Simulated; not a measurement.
With DFT-PBE+D3(BJ) with PAW potentials, Te2Pt in the trigonal phase (P-3m1; Te on 2d, Pt on 1a) relaxes to a = 4.053 Å, c = 5.090 Å. Te has 3 nearest neighbours from 2.71 Å (trigonal pyramidal); Pt has 6 nearest neighbours from 2.71 Å (octahedral). Its formation energy from the elements is -0.39 eV/atom, with no fitted shifts.

Electronic character: metallic (no gap). Gap from PBE+D3(BJ) with spin–orbit coupling: none (metallic).

The bulk modulus is 63.9 GPa.

Measured, for comparison: a (Å) 4.026 [temperature not stated; as given in arXiv:2312.15371] against 4.053; c (Å) 5.221 [temperature not stated; as given in arXiv:2312.15371] against 5.090. The calculation is for a static lattice.

The PBE+D3(BJ) relaxation kept the symmetry of its start. No spin polarisation was allowed. The references are the lowest solids computed at this level, not always the standard phases. Spin–orbit coupling is left out wherever it is not named.

Potentials: the later of the program's two PAW sets.
